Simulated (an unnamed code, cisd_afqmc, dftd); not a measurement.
System: LiF, charge 0, singlet. LiF (SMILES [F][Li]).
B3LYP-D3(BJ)/def2-TZVP minimum from the unnamed code:
```xyz
2

Li     0.0000     0.0000    -1.1712
F      0.0000     0.0000     0.3904
```
Charge 0, spin multiplicity 1.

Property: enthalpy of formation at 298 K (by atomisation, with harmonic B3LYP-D3(BJ) thermal terms and the atoms' measured values of the G2/97 table; no spin-orbit terms), in kcal/mol. Open shells are spin-unrestricted; no spin-orbit coupling. Correlated methods leave the cores frozen. No relativity. The Monte Carlo rows (phaseless AFQMC, CISD trial, step 0.005/hartree) carry one-sigma bars that omit the constraint's bias. Outlying blocks are dropped, and bars are widened where a walk drifts. Over all cases where full CI ran beside it in this data, AFQMC minus full CI had a median of +0.1 mEh and passed +0.4 mEh in a tenth of the cases. CBS(X,Y): correlation extrapolated as X^-3, Hartree-Fock from the larger set. A bracket is a step between two methods taken in the basis named. Double hybrids freeze cores in their MP2 part. Full CI freezes restricted core orbitals, also for open shells; the composite that ends in it estimates full CI at the basis-set limit. Where a partner has so few electrons that a lower coupled-cluster level is exact, that level stands in.

Measured: -80.1 kcal/mol, -335.1 kJ/mol (G2/97 table in ASE (Curtiss et al.)); atomic spin-orbit terms, which the calculations lack, would raise the computed values.

| level | program | enthalpy of formation at 298 K (kcal/mol) | error against that value |
|---|---|---|---|
| HF/def2-SVP | unnamed code | -30.3 | 49.8 |
| r2SCAN-D3(BJ)/def2-TZVPD | unnamed code + dftd3 | -76.4 | 3.7 |
| r2SCAN/def2-TZVPD | unnamed code | -76.3 | 3.8 |
| wB97X-V/def2-TZVPD | unnamed code | -77.1 | 3.0 |
| wB97M-V/def2-TZVPD | unnamed code | -80.0 | 0.1 |
| B2PLYP-D3(BJ)/def2-TZVPD | unnamed code + dftd3 | -78.7 | 1.4 |
| B2PLYP-D4/def2-TZVPD | unnamed code + dftd4 | -78.6 | 1.5 |
| CCSD/def2-TZVPP | unnamed code | -70.4 | 9.7 |
| CCSD/CBS(def2-TZVPP,def2-QZVPP) | unnamed code | -77.1 | 3.0 |
| CCSD(T)/def2-TZVPP | unnamed code | -72.6 | 7.5 |
| CCSD(T)/def2-QZVPP | unnamed code | -77.6 | 2.5 |
| CCSDT(Q)/def2-TZVPP | unnamed code | -72.6 | 7.5 |
| CCSDTQ/def2-SVP | unnamed code | -64.5 | 15.6 |
| AFQMC/CISD/def2-TZVPP | cisd_afqmc | -72.6 ± 0.3 | 7.5 |
| CCSD(T)/CBS(def2-TZVPP,def2-QZVPP) + [CCSDTQ - CCSD(T)]/def2-SVP | unnamed code | -80.6 | -0.5 |
| CCSD(T)/CBS(def2-TZVPP,def2-QZVPP) + [CCSDT(Q) - CCSD(T)]/def2-QZVPP + [FCI - CCSDT(Q)]/def2-SVP | unnamed code | -80.4 | -0.3 |
